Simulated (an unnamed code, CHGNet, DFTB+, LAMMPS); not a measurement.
**hcp Co, elastic constant C11**

Reference value: 306 GPa (measured, temperature not stated, not corrected to a static lattice; as tabulated in Steinle-Neumann et al. (1999), arXiv:cond-mat/9904431).

Question: What do Lennard-Jones jacobson2022, GFN1-xTB, CHGNet-r²SCAN, LDA, PBE, PBEsol give, and how far is each from the reference?

Answer: 
```json
[
 {"level (code)": "Lennard-Jones jacobson2022 (LAMMPS)", "value (GPa)": "925", "cell (Å³/atom)": "10.91", "difference (%)": "+202"},
 {"level (code)": "GFN1-xTB (DFTB+)", "value (GPa)": "312", "cell (Å³/atom)": "10.35", "difference (%)": "+2.0"},
 {"level (code)": "CHGNet-r²SCAN (CHGNet)", "value (GPa)": "291", "cell (Å³/atom)": "10.65", "difference (%)": "-4.9"},
 {"level (code)": "LDA (unnamed code)", "value (GPa)": "462", "cell (Å³/atom)": "10.01", "difference (%)": "+51"},
 {"level (code)": "PBE (unnamed code)", "value (GPa)": "352", "cell (Å³/atom)": "10.86", "difference (%)": "+15.0"},
 {"level (code)": "PBEsol (unnamed code)", "value (GPa)": "421", "cell (Å³/atom)": "10.37", "difference (%)": "+38"}
]
```

Leaving aside Lennard-Jones jacobson2022, which is fitted to each metal's lattice constant and cohesive energy, not to its elastic constants: The reference's temperature isn't stated, so close values are not ranked against it. Off by more than 25 % (a bound picked here): LDA (+51 %), PBEsol (+38 %). Both relax to a smaller cell than PBE does, and a tighter lattice is as a rule stiffer.

The reference has no zero-point or thermal correction, while the calculations are for a static lattice, so the differences are not the levels' errors alone. A static lattice is as a rule stiffer than a warm one, by over a tenth in soft solids. Spin-polarised runs: LDA (parallel moments), PBE (parallel moments), PBEsol (parallel moments). GFN1-xTB: run without spin polarisation, though cobalt is ferromagnetic, and the method was fitted mainly to molecules, so its close value can owe much to chance. Each level is taken at its own relaxed cell. The unnamed code's density-functional and Hartree–Fock values are scalar-relativistic unless marked +SOC, with PAW data made under PBE.

Empirical potentials (Lennard-Jones jacobson2022) are fitted to chosen data, which need not cover the solid at hand: agreement can be built in, and what lay outside the fit can be far off. Machine-learned potentials (CHGNet-r²SCAN) are trained on DFT data, which may include these solids.

Differences are worked out from the printed values.

The unnamed code is a first-principles code.
